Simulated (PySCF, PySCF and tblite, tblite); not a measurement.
# C4H11N: conformers and averaged spectra, part 3 of 3

PySCF and tblite. Atoms count from 0.

## Step 11: The ensemble: properties at WP04/pcSseg-1 in chloroform

What the job is given:

```
{"job": {"study": "conf", "smiles": "CCN(C)C", "search": {"seed": 7113, "n_embed": 90, "ff_keep": 14, "window": 3.0, "nmax": 8, "temps": [150, 200, 250, 298.15, 400], "t_ref": 298.15, "order": 0.002, "geom": true}, "level": {"nmr": {"xc": "WP04", "basis": "pcSseg-1", "solvent": "chloroform"}, "sp": {"xc": "CAM-B3LYP", "basis": "def2-TZVP", "solvent": "chloroform"}, "j": {"xc": "B3LYP", "basis": "pcJ-1", "top": 4}}, "kind": "conf"}, "charge": 0, "multiplicity": 1}
C      1.981632     0.280433     0.198228
C      0.757681    -0.601793     0.029278
N     -0.423390     0.110543    -0.410400
C     -1.464830    -0.784630    -0.840828
C     -0.908158     1.071550     0.545785
H      2.870371    -0.335787     0.402685
H      2.163035     0.860543    -0.719776
H      1.878236     0.988435     1.034525
H      0.566831    -1.161386     0.977506
H      0.978424    -1.367974    -0.732429
H     -1.091009    -1.450269    -1.634392
H     -2.310511    -0.212578    -1.253514
H     -1.863696    -1.428175    -0.021774
H     -1.771593     1.611586     0.127605
H     -1.233719     0.608875     1.507414
H     -0.136904     1.819572     0.778675
```

What it wrote:

```text
conformer  sym    E(xTB)   E(DFT)   G(298.15 K)  weight  dipole/D
    1     C1      0.393    0.000    0.000   0.9415    0.613
    2     Cs      0.000    1.081    1.646   0.0585    0.669

mean shielding (ppm) by class
class atoms           150 K      200 K      250 K   298.15 K      400 K
  0 C  0            155.569    155.697    155.859    156.025    156.355
  1 C  1            118.291    118.295      118.3    118.305    118.315
  2 N  2            205.617    205.785    205.998    206.215     206.65
  3 C  3,4          127.826    127.861    127.905     127.95    128.039
  4 H  5,6,7         30.498     30.501     30.505     30.509     30.517
  5 H  8,9           29.535     29.527     29.517     29.508     29.488
  6 H  10,11,12      29.518     29.516     29.513     29.511     29.506
```

Wall time 2.5 min (1 thread of AMD EPYC 7B13, shared host). This counts the runs that the step sums up.

The search (ETKDG and KDG, MMFF94s, GFN2-xTB) embedded 90 structures, kept 2 distinct ones after the force field and 2 after xTB; 2 were carried on (window 3.0 kcal/mol at the search's own energies). Energies: CAM-B3LYP/def2-TZVP in chloroform with D3(BJ).

The conformers at 298 K:

| no. | group | mirror pair | ΔE xTB | ΔE DFT | ΔG | weight (%) | μ (D) | C0–C1–N2–C3 (°) | A, B, C (GHz) |
| --- | --- | --- | --- | --- | --- | --- | --- | --- | --- |
| 1 | C1 | yes | 0.39 | 0.00 | 0.00 | 94.1 | 0.61 | 167 | 8.09, 3.63, 2.77 |
| 2 | Cs | no | 0.00 | 1.08 | 1.65 | 5.9 | 0.67 | 67 | 6.74, 3.93, 3.17 |

Energies in kcal/mol. ΔG holds xTB vibrations and rotation, symmetry numbers and mirror pairs.

Weights (%) by temperature:

| no. | 150 K | 200 K | 250 K | 298 K | 400 K |
| --- | --- | --- | --- | --- | --- |
| 1 | 99.2 | 97.8 | 96.0 | 94.1 | 90.5 |
| 2 | 0.8 | 2.2 | 4.0 | 5.9 | 9.5 |

How the weights hang on the way they are made:

| scheme | 1 | 2 | mean μ (D) |
| --- | --- | --- | --- |
| DFT free energy | 94 | 6 | 0.62 |
| DFT energy, symmetry counted | 93 | 7 | 0.62 |
| DFT energy alone | 86 | 14 | 0.62 |
| xTB energy, symmetry counted | 51 | 49 | 0.64 |
| xTB free energy | 57 | 43 | 0.64 |
| lowest conformer only | 100 | 0 | 0.61 |
| equal weights | 50 | 50 | 0.64 |

Shifts against references run at the same level (¹³C TMS 173.1, ¹H TMS 31.55, ¹⁵N NH3 249.6 ppm of shielding), by class of atoms, at 298 K:

| atoms | environment | no. 1 | no. 2 | average | measured |
| --- | --- | --- | --- | --- | --- |
| C1 | sp3 CH2 bonded to N | 54.8 | 54.5 | 54.8 | 53.6 |
| C3, C4 | methyl carbon bonded to N | 45.3 | 42.8 | 45.2 | – |
| C0 | methyl carbon | 17.6 | 8.5 | 17.1 | 12.8 |
| H8, H9 | hydrogen on an sp3 CH2 bonded to N | 2.01 | 2.55 | 2.04 | 2.32 |
| H10, H11, H12 and 3 more | hydrogen on a methyl carbon bonded to N | 2.03 | 2.16 | 2.04 | – |
| H5, H6, H7 | hydrogen on a methyl carbon | 1.05 | 0.83 | 1.04 | 1.06 |
| N2 | amine nitrogen | 44.1 | 32.2 | 43.4 | – |

Measured: solution, not stated per compound (mostly CDCl3 or CCl4); Pretsch, Buehlmann, Badertscher, Structure Determination of Organic Compounds, 4th ed. (2009).

Couplings (Hz, B3LYP/pcJ-1; one pair named for each class, the eight largest averages at most for each number of bonds), from conformers that hold 100 % of the weight:

| pair | bonds | no. 1 | no. 2 | average |
| --- | --- | --- | --- | --- |
| C3–H10 | 1 | 137.6 | 137.3 | 137.6 |
| C1–H8 | 1 | 134.2 | 138.6 | 134.5 |
| C0–H5 | 1 | 132.3 | 131.3 | 132.2 |
| C0–C1 | 1 | 41.2 | 35.8 | 40.9 |
| N2–C3 | 1 | -5.5 | -7.0 | -5.6 |
| C1–N2 | 1 | -5.5 | -6.8 | -5.5 |
| H5–H6 | 2 | -13.9 | -14.1 | -13.9 |
| H8–H9 | 2 | -13.4 | -16.2 | -13.6 |
| H10–H11 | 2 | -12.5 | -12.5 | -12.5 |
| C1–H5 | 2 | -3.6 | -3.2 | -3.6 |
| C0–N2 | 2 | -3.3 | 0.3 | -3.1 |
| C0–H8 | 2 | -2.5 | -1.0 | -2.4 |
| N2–H10 | 2 | -1.5 | -1.6 | -1.5 |
| N2–H8 | 2 | -0.5 | -2.3 | -0.6 |
| H5–H8 | 3 | 8.0 | 7.9 | 8.0 |
| C3–H13 | 3 | 6.1 | 5.3 | 6.0 |
| C1–H10 | 3 | 5.5 | 4.6 | 5.5 |
| C3–H8 | 3 | 4.6 | 5.8 | 4.7 |
| N2–H5 | 3 | -3.1 | -1.8 | -3.1 |
| C0–H10 | 4 | 0.6 | -0.1 | 0.5 |

Effective distances for nuclear Overhauser effects, ⟨r⁻⁶⟩^(−1/6) as a mean over all pairs of two classes, so longer than the nearest pair where a class holds remote atoms (Å): H5···H8 2.61; H8···H10 2.91; H5···H10 3.30.

## Step 12: Shieldings, conformer 1: B97-2/pcSseg-1

What the job is given:

```
{"job": {"xc": "B97-2", "basis": "pcSseg-1", "kind": "nmr", "pop": false}, "charge": 0, "multiplicity": 1}
C      1.981632     0.280433     0.198228
C      0.757681    -0.601793     0.029278
N     -0.423390     0.110543    -0.410400
C     -1.464830    -0.784630    -0.840828
C     -0.908158     1.071550     0.545785
H      2.870371    -0.335787     0.402685
H      2.163035     0.860543    -0.719776
H      1.878236     0.988435     1.034525
H      0.566831    -1.161386     0.977506
H      0.978424    -1.367974    -0.732429
H     -1.091009    -1.450269    -1.634392
H     -2.310511    -0.212578    -1.253514
H     -1.863696    -1.428175    -0.021774
H     -1.771593     1.611586     0.127605
H     -1.233719     0.608875     1.507414
H     -0.136904     1.819572     0.778675
```

What it wrote:

```text
coarse grid: 12232 points
cycle   1  E = -213.6238429030  dE =  2.450e-01  |g| = 3.516e-01  |ddm| = 3.224e+00
cycle   2  E = -213.6138729754  dE =  9.970e-03  |g| = 4.138e-01  |ddm| = 8.271e-01
cycle   3  E = -213.6585138403  dE = -4.464e-02  |g| = 5.423e-02  |ddm| = 4.697e-01
cycle   4  E = -213.6589822057  dE = -4.684e-04  |g| = 2.420e-02  |ddm| = 5.470e-02
cycle   5  E = -213.6590995937  dE = -1.174e-04  |g| = 3.649e-03  |ddm| = 2.038e-02
cycle   6  E = -213.6591021823  dE = -2.589e-06  |g| = 9.735e-04  |ddm| = 3.730e-03
final grid: 114920 points
cycle   7  E = -213.6801987847  dE = -4.609e-05  |g| = 2.615e-03  |ddm| = 2.108e-02
cycle   8  E = -213.6801979327  dE =  8.520e-07  |g| = 3.319e-03  |ddm| = 4.316e-03
cycle   9  E = -213.6802002151  dE = -2.282e-06  |g| = 2.991e-04  |ddm| = 2.595e-03
cycle  10  E = -213.6802002260  dE = -1.086e-08  |g| = 1.920e-04  |ddm| = 4.372e-04
cycle  11  E = -213.6802002352  dE = -9.212e-09  |g| = 2.049e-05  |ddm| = 1.982e-04
cycle  12  E = -213.6802002353  dE = -9.379e-11  |g| = 5.254e-06  |ddm| = 2.274e-05
converged SCF energy = -213.6802002353

GIAO shielding tensors (ppm)
atom      isotropic    diamagn.    paramagn.     s11        s22        s33       span
  0 C      167.697     246.659     -78.962    152.435    166.846    183.811     31.377
  1 C      130.577     247.430    -116.853    106.475    117.214    168.042     61.567
  2 N      221.250     322.762    -101.512    189.867    218.103    255.779     65.912
  3 C      136.003     246.093    -110.090    109.985    114.358    183.666     73.681
  4 C      142.892     247.457    -104.565    112.399    133.772    182.506     70.107
  5 H       30.390      28.379       2.011     26.289     27.631     37.249     10.961
  6 H       30.353      29.703       0.650     26.535     28.139     36.385      9.851
  7 H       30.147      30.457      -0.310     25.682     29.631     35.128      9.446
  8 H       29.673      31.778      -2.105     25.604     29.360     34.054      8.450
  9 H       29.120      32.074      -2.954     23.988     29.204     34.168     10.180
 10 H       29.085      30.184      -1.099     24.968     26.668     35.619     10.651
 11 H       29.082      29.777      -0.695     25.028     26.376     35.843     10.815
 12 H       29.587      29.892      -0.305     26.466     26.834     35.462      8.996
 13 H       29.290      30.423      -1.133     25.201     26.880     35.788     10.587
 14 H       30.100      30.660      -0.560     26.955     27.206     36.140      9.185
 15 H       28.819      31.444      -2.625     23.808     28.022     34.627     10.818
```

Run time: 13 s. Hardware: 1 thread of AMD EPYC 7B13, shared host; peak memory 0.75 GiB.

In short: HOMO -5.78 eV, LUMO 1.50 eV; dipole 0.45 D.

## Step 13: Single-point energy, conformer 1: B97-D/pcseg-1

The job, as its differences from that of step 12:

```diff
@@ -1,2 +1,2 @@
-{"job": {"xc": "B97-2", "basis": "pcSseg-1", "kind": "nmr", "pop": false}, "charge": 0, "multiplicity": 1}
+{"job": {"xc": "B97-D", "basis": "pcseg-1", "kind": "sp"}, "charge": 0, "multiplicity": 1}
 C      1.981632     0.280433     0.198228
```

What it wrote:

```text
coarse grid: 12232 points
cycle   1  E = -213.4922476561  dE =  1.405e-01  |g| = 4.535e-01  |ddm| = 3.604e+00
cycle   2  E = -213.4100287483  dE =  8.222e-02  |g| = 7.177e-01  |ddm| = 1.589e+00
cycle   3  E = -213.5523635230  dE = -1.423e-01  |g| = 1.005e-01  |ddm| = 1.061e+00
cycle   4  E = -213.5543087299  dE = -1.945e-03  |g| = 3.544e-02  |ddm| = 1.251e-01
cycle   5  E = -213.5545676126  dE = -2.589e-04  |g| = 5.163e-03  |ddm| = 3.596e-02
cycle   6  E = -213.5545725544  dE = -4.942e-06  |g| = 2.301e-03  |ddm| = 7.109e-03
final grid: 114920 points
cycle   7  E = -213.5795841424  dE = -2.927e-05  |g| = 1.085e-02  |ddm| = 3.506e-02
cycle   8  E = -213.5795208799  dE =  6.326e-05  |g| = 1.934e-02  |ddm| = 3.622e-02
cycle   9  E = -213.5796133166  dE = -9.244e-05  |g| = 1.803e-03  |ddm| = 2.415e-02
cycle  10  E = -213.5796140355  dE = -7.189e-07  |g| = 1.594e-04  |ddm| = 1.529e-03
cycle  11  E = -213.5796140419  dE = -6.350e-09  |g| = 2.826e-05  |ddm| = 2.030e-04
cycle  12  E = -213.5796140421  dE = -1.948e-10  |g| = 8.510e-06  |ddm| = 5.106e-05
converged SCF energy = -213.5796140421
```

It took 9.1 s on 1 thread of AMD EPYC 7B13, shared host; peak memory 0.58 GiB.

This run: HOMO -4.70 eV, LUMO 0.78 eV; dipole 0.36 D.

## Step 14: Shieldings, conformer 2: B97-2/pcSseg-1

What the job is given:

```
{"job": {"xc": "B97-2", "basis": "pcSseg-1", "kind": "nmr", "pop": false}, "charge": 0, "multiplicity": 1}
C      1.646329    -0.594717    -0.312228
C      0.528175    -0.683973     0.726079
N     -0.684166     0.055644     0.448559
C     -1.439550    -0.423602    -0.676880
C     -0.536732     1.485496     0.467518
H      2.513043    -1.194301     0.005443
H      1.324224    -0.974568    -1.294220
H      1.994139     0.440817    -0.450710
H      0.912394    -0.340290     1.702314
H      0.248487    -1.742806     0.866277
H     -2.437973     0.043189    -0.684513
H     -1.582438    -1.513131    -0.598413
H     -0.974955    -0.215649    -1.667555
H     -1.529342     1.964671     0.465199
H     -0.018364     1.798730     1.387956
H      0.029130     1.903432    -0.396237
```

What it wrote:

```text
coarse grid: 12232 points
cycle   1  E = -213.6216653119  dE =  2.362e-01  |g| = 3.543e-01  |ddm| = 3.223e+00
cycle   2  E = -213.6135578173  dE =  8.107e-03  |g| = 4.075e-01  |ddm| = 8.273e-01
cycle   3  E = -213.6568542262  dE = -4.330e-02  |g| = 5.151e-02  |ddm| = 4.572e-01
cycle   4  E = -213.6572818140  dE = -4.276e-04  |g| = 2.201e-02  |ddm| = 5.266e-02
cycle   5  E = -213.6573762786  dE = -9.446e-05  |g| = 5.184e-03  |ddm| = 2.081e-02
cycle   6  E = -213.6573817766  dE = -5.498e-06  |g| = 7.942e-04  |ddm| = 5.164e-03
final grid: 114920 points
cycle   7  E = -213.6788484980  dE = -5.499e-05  |g| = 2.699e-03  |ddm| = 2.322e-02
cycle   8  E = -213.6788476975  dE =  8.006e-07  |g| = 3.391e-03  |ddm| = 4.221e-03
cycle   9  E = -213.6788500978  dE = -2.400e-06  |g| = 2.919e-04  |ddm| = 2.534e-03
cycle  10  E = -213.6788501057  dE = -7.882e-09  |g| = 2.150e-04  |ddm| = 4.699e-04
cycle  11  E = -213.6788501173  dE = -1.156e-08  |g| = 1.607e-05  |ddm| = 2.264e-04
cycle  12  E = -213.6788501173  dE = -5.787e-11  |g| = 5.006e-06  |ddm| = 2.073e-05
converged SCF energy = -213.6788501173

GIAO shielding tensors (ppm)
atom      isotropic    diamagn.    paramagn.     s11        s22        s33       span
  0 C      178.239     249.228     -70.989    173.945    176.126    184.645     10.699
  1 C      130.706     244.986    -114.280    110.580    114.522    167.015     56.435
  2 N      235.172     323.237     -88.065    188.175    257.451    259.891     71.716
  3 C      142.257     246.636    -104.378    117.958    125.677    183.137     65.179
  4 C      142.222     246.630    -104.408    117.849    125.666    183.151     65.301
  5 H       31.088      29.077       2.011     27.284     28.014     37.966     10.682
  6 H       30.332      30.923      -0.592     25.409     29.999     35.587     10.178
  7 H       30.329      30.922      -0.593     25.404     29.993     35.590     10.186
  8 H       28.688      31.047      -2.359     23.431     28.539     34.093     10.661
  9 H       28.682      31.038      -2.356     23.414     28.536     34.095     10.680
 10 H       29.129      29.778      -0.649     25.084     26.677     35.626     10.543
 11 H       29.211      30.347      -1.137     25.494     26.454     35.685     10.191
 12 H       29.109      30.916      -1.807     24.789     27.864     34.674      9.885
 13 H       29.128      29.776      -0.648     25.086     26.674     35.624     10.538
 14 H       29.205      30.337      -1.132     25.481     26.453     35.680     10.199
 15 H       29.101      30.907      -1.806     24.780     27.855     34.669      9.890
```

Run time: 12 s. Hardware: 1 thread of AMD EPYC 7B13, shared host; peak memory 0.75 GiB.

Key values: HOMO -5.58 eV, LUMO 1.40 eV; dipole 0.53 D.

## Step 15: Single-point energy, conformer 2: B97-D/pcseg-1

The job, as its differences from that of step 14:

```diff
@@ -1,2 +1,2 @@
-{"job": {"xc": "B97-2", "basis": "pcSseg-1", "kind": "nmr", "pop": false}, "charge": 0, "multiplicity": 1}
+{"job": {"xc": "B97-D", "basis": "pcseg-1", "kind": "sp"}, "charge": 0, "multiplicity": 1}
 C      1.646329    -0.594717    -0.312228
```

What it wrote:

```text
coarse grid: 12232 points
cycle   1  E = -213.4897569178  dE =  1.342e-01  |g| = 4.568e-01  |ddm| = 3.603e+00
cycle   2  E = -213.4137011047  dE =  7.606e-02  |g| = 7.050e-01  |ddm| = 1.559e+00
cycle   3  E = -213.5509638238  dE = -1.373e-01  |g| = 8.938e-02  |ddm| = 1.013e+00
cycle   4  E = -213.5524470662  dE = -1.483e-03  |g| = 3.602e-02  |ddm| = 1.193e-01
cycle   5  E = -213.5527118059  dE = -2.647e-04  |g| = 6.541e-03  |ddm| = 3.971e-02
cycle   6  E = -213.5527207601  dE = -8.954e-06  |g| = 1.928e-03  |ddm| = 9.162e-03
final grid: 114920 points
cycle   7  E = -213.5781662201  dE = -4.236e-05  |g| = 1.019e-02  |ddm| = 3.615e-02
cycle   8  E = -213.5781109744  dE =  5.525e-05  |g| = 1.819e-02  |ddm| = 3.424e-02
cycle   9  E = -213.5781917841  dE = -8.081e-05  |g| = 1.496e-03  |ddm| = 2.269e-02
cycle  10  E = -213.5781922821  dE = -4.980e-07  |g| = 1.494e-04  |ddm| = 1.291e-03
cycle  11  E = -213.5781922873  dE = -5.190e-09  |g| = 3.885e-05  |ddm| = 2.106e-04
cycle  12  E = -213.5781922877  dE = -3.845e-10  |g| = 1.059e-05  |ddm| = 6.707e-05
converged SCF energy = -213.5781922877
```

It took 10 s on 1 thread of AMD EPYC 7B13, shared host; peak memory 0.59 GiB.

Key values: HOMO -4.49 eV, LUMO 0.69 eV; dipole 0.46 D.

## Step 16: The ensemble: properties at B97-2/pcSseg-1

What the job is given:

```
{"job": {"study": "conf", "smiles": "CCN(C)C", "search": {"seed": 7113, "n_embed": 90, "ff_keep": 14, "window": 3.0, "nmax": 8, "temps": [150, 200, 250, 298.15, 400], "t_ref": 298.15, "order": 0.002, "geom": true}, "level": {"nmr": {"xc": "B97-2", "basis": "pcSseg-1"}, "sp": {"xc": "B97-D", "basis": "pcseg-1"}, "change": "B97-2/pcSseg-1; energies B97-D/pcseg-1", "top": 4}, "kind": "conf"}, "charge": 0, "multiplicity": 1}
C      1.981632     0.280433     0.198228
C      0.757681    -0.601793     0.029278
N     -0.423390     0.110543    -0.410400
C     -1.464830    -0.784630    -0.840828
C     -0.908158     1.071550     0.545785
H      2.870371    -0.335787     0.402685
H      2.163035     0.860543    -0.719776
H      1.878236     0.988435     1.034525
H      0.566831    -1.161386     0.977506
H      0.978424    -1.367974    -0.732429
H     -1.091009    -1.450269    -1.634392
H     -2.310511    -0.212578    -1.253514
H     -1.863696    -1.428175    -0.021774
H     -1.771593     1.611586     0.127605
H     -1.233719     0.608875     1.507414
H     -0.136904     1.819572     0.778675
```

What it wrote:

```text
conformer  sym    E(xTB)   E(DFT)   G(298.15 K)  weight  dipole/D
    1     C1      0.393    0.000    0.000   0.8849    0.355
    2     Cs      0.000    0.644    1.208   0.1151    0.459

mean shielding (ppm) by class
class atoms           150 K      200 K      250 K   298.15 K      400 K
  0 C  0             168.07    168.379    168.668    168.911     169.32
  1 C  1            130.582    130.586    130.589    130.592    130.597
  2 N  2            221.742     222.15    222.531    222.853    223.394
  3 C  3,4          139.546    139.628    139.704    139.769    139.877
  4 H  5,6,7         30.307     30.315     30.323      30.33     30.341
  5 H  8,9           29.371      29.35     29.331     29.314     29.287
  6 H  10,11,12      29.321     29.316     29.311     29.307       29.3
```

Run time: 45 s. Hardware: 1 thread of AMD EPYC 7B13, shared host. This counts the runs that the step sums up.

Against the first level, at 298 K (shifts, ppm; largest changes first):

| atoms | WP04/pcSseg-1 in chloroform | B97-2/pcSseg-1 | change |
| --- | --- | --- | --- |
| N2 | 43.4 | 40.1 | -3.4 |
| C0 | 17.1 | 14.8 | -2.3 |
| C1 | 54.8 | 53.1 | -1.7 |
| C3, C4 | 45.2 | 43.9 | -1.2 |
| H10, H11, H12 and 3 more | 2.04 | 2.07 | +0.03 |
| H8, H9 | 2.04 | 2.06 | +0.02 |
| H5, H6, H7 | 1.04 | 1.05 | +0.01 |

Weights: from CAM-B3LYP/def2-TZVP in chloroform energies 1: 94 %, 2: 6 %; from B97-D/pcseg-1 energies 1: 88 %, 2: 12 % (with a dispersion term where the level has one and the same thermal terms, so they don't follow from the SCF energies alone). Times: 2.5 min and 45 s.

## Step 17: Summary of results

This closing draws on all 3 parts.

```
                                         quantity                                                value
                                       conformers  2; the first in weight is no. 1 (C1), 94 % at 298 K
                          root-mean-square dipole                                               0.62 D
averaged ¹³C shifts (WP04/pcSseg-1 in chloroform)                                 54.8, 45.2, 17.1 ppm
 averaged ¹H shifts (WP04/pcSseg-1 in chloroform)                                 2.04, 2.04, 1.04 ppm
```

Conformer 1 leads with 94 % at 298 K, and its share goes from 99 % at 150 K to 90 % at 400 K. xTB puts no. 2 lowest, DFT no. 1. Among conformers over 5 %, C0 differs by 9.1 ppm, while the average moves by 0.8 ppm from 150 to 400 K. Against 2 measured ¹³C shifts the average misses by 2.8 ppm, the leading conformer alone by 3.0 ppm. Against 2 measured ¹H shifts the average misses by 0.15 ppm, the leading conformer alone by 0.16 ppm. Vibration is missing from the shifts, so part of that gap is not the functional's. Between WP04/pcSseg-1 in chloroform and B97-2/pcSseg-1, N2 changes most, by 3.4 ppm; the energies behind both averages, dispersion terms included where typed, rank the same conformer first.
